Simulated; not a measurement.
Problem. Bi₂Te₃ in space group R-3m (No. 166; Bi on 6c, Te on 6c, Te on 3a) is relaxed with the unnamed program at the LDA level (PAW). What lattice parameters of the conventional cell result?

Solution. a = 4.354 Å, c = 29.870 Å.

Problem. Give the free coordinates with the occupied sites.

Solution. In one choice of origin and axes:

| atom | site | symmetry | x | y | z |
|---|---|---|---|---|---|
| Bi | 6c | 3m | 0.0000 | 0.0000 | 0.4003 |
| Te | 6c | 3m | 0.0000 | 0.0000 | 0.2090 |
| Te | 3a | -3m | 0.0000 | 0.0000 | 0.0000 |

Problem. Is it a metal or does it have a gap at this level?

Solution. A gap of 0.15 eV, direct.

Measured, for comparison: a (Å) 4.386 [temperature not stated; as given in Xin Luo, Michael B. Sullivan, Su Ying Quek, Physical Review B (2012), arXiv:1308.1523] against 4.354; c (Å) 30.497 [temperature not stated; as given in Xin Luo, Michael B. Sullivan, Su Ying Quek, Physical Review B (2012), arXiv:1308.1523] against 29.870. The calculation is for a static lattice.

Symmetry was held in the LDA relaxation. A crystal of weakly bound layers computed without a dispersion correction: the cell and the soft elastic constants depend strongly on that. Spin–orbit coupling is left out wherever it is not named.

Potentials: the earlier of the program's two PAW sets. The files were generated under PBE; for other functionals the program regenerates the frozen cores, and for LDA and PBEsol the local potential too.
